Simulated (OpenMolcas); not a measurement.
**KT2/6-31G run of CH3F (fluoromethane)**

Aim: energy and forces of CH3F (fluoromethane). 

The calculation is run with OpenMolcas 26.06.

8 further runs of the same task are left out: 8 set aside as unsound or not needed.

**Measured values to compare with.**

NIST CCCBDB quotes, for the gas: dipole moment 1.85 D.

How close the calculation comes is told below.

## Step 1: The structure to begin with

CH3F: 5 atoms, total charge 0, spin state singlet. As SMILES, `CF`. Geometry: relaxed at PBE0-D4/def2-TZVP.

Bond lengths: C1–F2 1.376 Å, C1–H3 1.092 Å, C1–H4 1.092 Å, C1–H5 1.092 Å. Angles: F2–C1–H3 109.1°, F2–C1–H4 109.1°, F2–C1–H5 109.1°, H3–C1–H4 109.9°, H3–C1–H5 109.9°, H4–C1–H5 109.9°.

## Step 2: Energy and gradient at KT2/6-31G

The input, struct.xyz:

```xyz
5

C     -0.050700     0.032900     0.007800
F      1.094100    -0.710500    -0.168600
H     -0.918700    -0.626900    -0.058000
H     -0.104800     0.796000    -0.772000
H     -0.019800     0.508500     0.990700
```

The input, job.input:

```
&GATEWAY
 BasLib = $CurrDir
 Coord = struct.xyz
 Basis = 6-31G
 Group = NoSym

&SEWARD

&SCF
 KSDFT = KT2
 Thresholds = 1e-09 1e-06 1e-06 1e-05
 PrOrbitals = 1 1

&ALASKA
```

The basis set 6-31G is read from a file made from the Basis Set Exchange's data (not shown).

Launch:

```bash
$ export MOLCAS_MEM=1860
$ pymolcas job.input > job.log
```

Output:

```text
--- Start Module: gateway ---
[...]
--- Stop Module: gateway /rc=_RC_ALL_IS_WELL_ ---
[...]
      Basis functions           24
[...]
--- Start Module: scf ---
[...]
       Convergence after  10 Iterations
[...]
::    Total KS-DFT energy                            -141.6373143999
[...]
      Total spin, S                                     0.0000000000
[...]
      Total electronic charge=   18.000000
      Total            charge=   -0.000000
[...]
      Dipole Moment (debye):
      Origin of the operator (angstrom)=    0.5622   -0.3651   -0.0866
                   X= -1.5877E+00               Y=  1.0309E+00               Z=  2.4465E-01           Total=  1.9088E+00
      Quadrupole Moment (debye*angstrom):
[...]
--- Stop Module: scf /rc=_RC_ALL_IS_WELL_ ---
[...]
--- Start Module: alaska ---
[...]
 *              Molecular gradients               *
 **************************************************
  Irreducible representation: a
 ------------------------------------------------------------------------------------------
                              X                       Y                       Z
 ------------------------------------------------------------------------------------------
  C1                2.63851147411138E-02   -1.72270717825578E-02   -4.05935182358652E-03
  F2               -3.17354052434702E-02    2.06137748296138E-02    4.89234889152912E-03
  H3                1.07811126157475E-03   -2.21958771002062E-03   -4.21799538383866E-04
  H4                2.05975748848675E-03   -3.90849636293211E-04   -1.33403405533494E-03
  H5                2.21242175229011E-03   -7.76265700737966E-04    9.22836525775850E-04
 ------------------------------------------------------------------------------------------
--- Stop Module: alaska /rc=_RC_ALL_IS_WELL_ ---
[...]
```

Wall time 2.5 s (1 thread of Arm Neoverse V2, shared host); peak memory 0.37 GiB.

## Step 3: Results

Level: KT2/6-31G.

| quantity | value |
| --- | --- |
| total energy | -141.63731 Eh |
| dipole moment | 1.91 D |
| HOMO energy | -7.56 eV |
| LUMO energy | 1.99 eV |
| HOMO–LUMO gap | 9.55 eV |
| largest force on an atom | 1.962 eV/Å |

**Reading.** Mulliken charges run from -0.32 on F2 to +0.16 on H3; they depend strongly on the basis. The largest force is 1.96 eV/Å: the shape isn't a stationary point for this species at this level. The measured dipole moment is 1.85 D (NIST CCCBDB); the computed value is 0.06 D (3 %) too high.
